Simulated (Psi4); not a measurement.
**C2H3F (SMILES C=CF): PBE/6-311G(d,p)**

We compute the energy of C2H3F. The job is set up through an ASE script.

The calculation is run with Psi4 1.11.

2 further runs of the same task are left out: 2 set aside as unsound or not needed.

**What was measured.**

NIST CCCBDB quotes, for the gas: dipole moment 1.43 D.

How close the calculation comes is told below.

### Step 1. The structure to begin with

The species is C2H3F (6 atoms), meant as a singlet with charge 0. As SMILES, `C=CF`. Geometry: relaxed at PBE0-D4/def2-TZVP.

Bond lengths: C1–C2 1.316 Å, C2–F3 1.336 Å, C1–H4 1.082 Å, C1–H5 1.081 Å, C2–H6 1.084 Å. Angles: C1–C2–F3 122.3°, C1–C2–H6 125.7°, F3–C2–H6 112.0°, C2–C1–H4 121.6°, C2–C1–H5 119.2°, H4–C1–H5 119.2°.

### Step 2. A single-point energy at PBE/6-311G(d,p)

Contents of run_ase.py:

```python
import numpy as np
from ase.calculators.psi4 import Psi4
from ase import Atoms

mol = Atoms(['C', 'C', 'F', 'H', 'H', 'H'], positions=[
    [-0.536200, 0.076400, -0.442800],
    [0.490000, -0.016300, 0.376600],
    [0.966200, -1.192400, 0.795500],
    [-1.043900, -0.803300, -0.816600],
    [-0.880200, 1.054100, -0.749700],
    [1.046100, 0.817400, 0.790700],
])
calc = Psi4(atoms=mol, method='pbe', basis='6-311G**', memory='1600MB', num_threads=1, charge=0, multiplicity=1, label='psi4-calc')
calc.psi4.set_options({'puream': True, 'e_convergence': 1e-09, 'd_convergence': 1e-08, 'scf_type': 'pk', 'dft_radial_points': 99, 'dft_spherical_points': 590})
mol.calc = calc

print(f'energy: {mol.get_potential_energy():.6f} eV')
```

Started as:

```sh
$ python run_ase.py
```

psi4-calc.dat:

```text
[...]
  Running in c1 symmetry.
[...]
  Nuclear repulsion =   67.793297819280994
[...]
  Multiplicity = 1
[...]
  Nalpha       = 12
  Nbeta        = 12
[...]
    Number of basis functions: 72
[...]
   @RKS iter   1:  -177.36665765981394   -1.03347e-01   1.08361e-02 DIIS/ADIIS
[...]
   @RKS iter  11:  -177.67137900029724   -1.25340e-11   4.60585e-09 DIIS
[...]
    Orbital Energies [Eh]
    ---------------------
    Doubly Occupied:
       1A    -24.253124     2A     -9.958289     3A     -9.875656
       4A     -1.125141     5A     -0.699802     6A     -0.547628
       7A     -0.475550     8A     -0.430288     9A     -0.400698
      10A     -0.362260    11A     -0.316652    12A     -0.232913
[...]
  @RKS Final Energy:  -177.67137900029724
   => Energetics <=
    Nuclear Repulsion Energy =             67.7932978192809941
    One-Electron Energy =                -377.7027464533222201
    Two-Electron Energy =                 154.4586015834404691
    DFT Exchange-Correlation Energy =     -22.2205319496964862
    Empirical Dispersion Energy =           0.0000000000000000
    VV10 Nonlocal Energy =                  0.0000000000000000
    Total Energy =                       -177.6713790002972360
[...]
 Multipole Moments:
 ------------------------------------------------------------------------------------
     Multipole            Electronic (a.u.)      Nuclear  (a.u.)        Total (a.u.)
 ------------------------------------------------------------------------------------
 L = 1.  Multiply by 2.5417464519 to convert [e a0] to [Debye]
 Dipole X            :          2.3042527           -2.4216048           -0.1173520
 Dipole Y            :         -2.5387018            2.9732680            0.4345662
 Dipole Z            :          1.9192393           -2.0273148           -0.1080755
 Magnitude           :                                                    0.4629251
[...]
```

Standard output:

```text
energy: -4834.684479 eV
```

Wall time 11 s (1 thread of Intel Xeon Platinum 8488C (Sapphire Rapids), shared host); peak memory 0.89 GiB.

### Step 3. What came out

Level: PBE/6-311G**.

| quantity | value |
| --- | --- |
| total energy | -177.67138 Eh |
| dipole moment | 1.18 D |
| HOMO energy | -6.34 eV |
| LUMO energy | -0.55 eV |
| HOMO–LUMO gap | 5.78 eV |

**Reading.** The measured dipole moment is 1.43 D (NIST CCCBDB); the computed value is 0.25 D (18 %) too low.
